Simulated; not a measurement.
# SiHMe3 (C3H10Si): geometry, orbitals and charge

Aim: characterise SiHMe3 (C3H10Si) as a singlet: its structure, frontier levels and distribution of charge.

The runs use an electronic-structure code, Gaussian basis; RKS PBE0-D4/def2-TZVP.

Levels to be run: a search for the lowest solution at PBE0-D4/def2-SVP; a single point at PBE0-D4/def2-TZVP.

2 further runs of the same task are left out: 2 set aside as unsound or not needed.

**1. The structure**

The singlet was relaxed beforehand with PBE0-D4/def2-SVP.

14 atoms, charge 0, spin multiplicity 1.

Atoms are counted from 1 here; the program's logs count them from 0.

Bond lengths: C1–Si4 1.883 Å, C1–H6 1.102 Å, C1–H7 1.102 Å, C1–H8 1.102 Å, C2–Si4 1.883 Å, C2–H9 1.101 Å, C2–H10 1.102 Å, C2–H11 1.101 Å, C3–Si4 1.883 Å, C3–H12 1.102 Å, C3–H13 1.101 Å, C3–H14 1.102 Å, Si4–H5 1.502 Å. Angles: Si4–C1–H6 111.2°, Si4–C1–H7 110.7°, Si4–C1–H8 111.2°, H6–C1–H7 107.9°, H6–C1–H8 107.8°, H7–C1–H8 107.9°, Si4–C2–H9 111.2°, Si4–C2–H10 110.7°, Si4–C2–H11 111.2°, H9–C2–H10 107.9°, H9–C2–H11 107.8°, H10–C2–H11 107.9°, Si4–C3–H12 111.2°, Si4–C3–H13 111.2°, Si4–C3–H14 110.7°, H12–C3–H13 107.8°, H12–C3–H14 107.9°, H13–C3–H14 107.9° and more.

Geometry (Å):

```mol
C3H10Si
  3D, bonds by distance, orders not assigned

 14 13  0  0  0  0  0  0  0  0999 V2000
    1.7829    0.0054   -0.1168 C   0  0
   -0.8969    1.5414   -0.1109 C   0  0
   -0.8871   -1.5475   -0.1046 C   0  0
    0.0016    0.0010    0.4927 Si  0  0
    0.0067    0.0041    1.9945 H   0  0
    2.3262    0.8915    0.2479 H   0  0
    1.8185    0.0164   -1.2183 H   0  0
    2.3246   -0.8888    0.2301 H   0  0
   -1.9379    1.5614    0.2488 H   0  0
   -0.9188    1.5742   -1.2123 H   0  0
   -0.3994    2.4575    0.2448 H   0  0
   -1.9301   -1.5693    0.2490 H   0  0
   -0.3878   -2.4588    0.2608 H   0  0
   -0.9024   -1.5886   -1.2058 H   0  0
  1  4  8  0
  1  6  8  0
  1  7  8  0
  1  8  8  0
  2  4  8  0
  2  9  8  0
  2 10  8  0
  2 11  8  0
  3  4  8  0
  3 12  8  0
  3 13  8  0
  3 14  8  0
  4  5  8  0
M  END
```

Bonds by kind at the end (by distance):

```csv
bond,count,shortest (Å),longest (Å)
C–Si,3,1.883,1.883
C–H,9,1.101,1.102
H–Si,1,1.502,1.502
```

**2. Searching for the lowest solution, PBE0-D4/def2-SVP**

start.molden holds the orbitals of an earlier run on this state, given as this run's starting guess.

in.yaml

```yaml
crystal:
  periodic: [false, false, false]
  atoms:
    - {symbol: C, position_ang: [1.782896, 0.005442, -0.116809]}
    - {symbol: C, position_ang: [-0.896935, 1.541382, -0.110867]}
    - {symbol: C, position_ang: [-0.887100, -1.547492, -0.104555]}
    - {symbol: Si, position_ang: [0.001612, 0.001017, 0.492677]}
    - {symbol: H, position_ang: [0.006677, 0.004138, 1.994525]}
    - {symbol: H, position_ang: [2.326195, 0.891527, 0.247909]}
    - {symbol: H, position_ang: [1.818496, 0.016381, -1.218331]}
    - {symbol: H, position_ang: [2.324569, -0.888801, 0.230080]}
    - {symbol: H, position_ang: [-1.937870, 1.561438, 0.248765]}
    - {symbol: H, position_ang: [-0.918825, 1.574211, -1.212273]}
    - {symbol: H, position_ang: [-0.399425, 2.457485, 0.244831]}
    - {symbol: H, position_ang: [-1.930085, -1.569298, 0.249032]}
    - {symbol: H, position_ang: [-0.387771, -2.458779, 0.260846]}
    - {symbol: H, position_ang: [-0.902425, -1.588641, -1.205820]}
basis:
  gaussian: {orbitals: def2-SVP, initial_orbitals: start.molden}
hamiltonian: {xc: pbe0, dispersion: d4}
output: {orbitals: {seedname: orbitals}}
```

The run is started by

```bash
dft run in.yaml --threads 2 --pin off --events-out ev --progress --plain --max-ram 4352MiB
```

What it wrote:

```text
Functional definition: PBE0
  name "PBE0"
  cite "Adamo & Barone, J. Chem. Phys. 110, 6158 (1999) doi:10.1063/1.478522"
  cite "Perdew, Burke & Ernzerhof, Phys. Rev. Lett. 77, 3865 (1996) doi:10.1103/PhysRevLett.77.3865"
  parent pbe
  parameter a = 0.25
  parameter kappa = 0.804
  parameter beta = 0.06672455060314922
  exchange = (1 - a)*pbe_x(kappa = kappa, mu = beta*pi^2/3) + a*exact_x
  correlation = pbe_c(beta = beta)
1250 factors; their error is unknown
mean field evaluation 1: about -10975.2789 eV, gradient 1.5e2 eV
mean field evaluation 2: about -11032.7376 eV, gradient 1.0e2 eV
mean field evaluation 4: about -11137.3198 eV, gradient 2.4e1 eV
mean field evaluation 8: about -11140.4960 eV, gradient 8.4e-5 eV
mean field evaluation 16: about -11140.4586 eV, gradient 9.3e-2 eV
mean field -11140.49598639 eV, -409.4056762004 hartree, gradient 7.2e-6 eV, S^2 0.000000; 1 other end points of the search recorded, 0 dependent functions left out
reference -11140.49601538 eV, -409.4056772657 hartree; 21, 21 occupied and 89, 89 virtual orbitals, 1250 factors
Total energy: -11140.71380286 eV, -409.4136808080 hartree
```

It took 1.2 s on 2 threads of AMD EPYC 9R45, shared host.

From the report: HOMO -8.52 eV, LUMO 1.66 eV.

**3. Single point, PBE0-D4/def2-TZVP**

in.yaml: that of step 2 with these lines changed.

```diff
@@ -18,4 +18,5 @@
 basis:
-  gaussian: {orbitals: def2-SVP, initial_orbitals: start.molden}
+  gaussian: {orbitals: def2-TZVP, initial_orbitals: start.molden}
 hamiltonian: {xc: pbe0, dispersion: d4}
+scf: {omitted_lower_state_checks: [starts]}
 output: {orbitals: {seedname: orbitals}}
```

Launched as before.

What it wrote:

```text
Functional definition: PBE0
  name "PBE0"
  cite "Adamo & Barone, J. Chem. Phys. 110, 6158 (1999) doi:10.1063/1.478522"
  cite "Perdew, Burke & Ernzerhof, Phys. Rev. Lett. 77, 3865 (1996) doi:10.1103/PhysRevLett.77.3865"
  parent pbe
  parameter a = 0.25
  parameter kappa = 0.804
  parameter beta = 0.06672455060314922
  exchange = (1 - a)*pbe_x(kappa = kappa, mu = beta*pi^2/3) + a*exact_x
  correlation = pbe_c(beta = beta)
these checks for a lower state are left out or cut short: starts
1248 factors; their error is unknown
mean field evaluation 1: about -11144.6243 eV, gradient 9.9e1 eV
mean field evaluation 2: about -11146.7832 eV, gradient 2.3e0 eV
mean field evaluation 4: about -11146.8167 eV, gradient 3.5e-1 eV
mean field evaluation 8: about -11146.8169 eV, gradient 1.0e-5 eV
mean field -11146.81692192 eV, -409.6379662968 hartree, gradient 1.0e-5 eV, S^2 0.000000; 0 other end points of the search recorded, 0 dependent functions left out
reference -11146.81695548 eV, -409.6379675300 hartree; 21, 21 occupied and 169, 169 virtual orbitals, 1248 factors
Total energy: -11147.03474296 eV, -409.6459710724 hartree
Checks for a lower state left out: starts
```

It took 1.5 s on 2 threads of AMD EPYC 9R45, shared host.

Report: HOMO -8.53 eV, LUMO 1.07 eV.

Mulliken charges, from this run's orbitals:

C1 -0.49; C2 -0.49; C3 -0.49; Si4 0.32; H5 -0.05; H6 0.14; H7 0.13; H8 0.14; H9 0.14; H10 0.13; H11 0.14; H12 0.14; H13 0.14; H14 0.13

Largest Mayer bond orders: C1–Si4 1.00; C2–Si4 1.00; C3–Si4 1.00; Si4–H5 0.96; C1–H6 0.95; C1–H8 0.95; C2–H9 0.95; C2–H11 0.95; C3–H12 0.95; C3–H13 0.95.

**4. Summary of results**

| quantity | value |
| --- | --- |
| point group | C3v |
| commonest bond, hydrogen aside | C–Si, 3 of mean length 1.883 Å |
| HOMO, LUMO at PBE0-D4/def2-TZVP | -8.53, 1.07 eV |

No usable vibrations, so a minimum isn't proven.
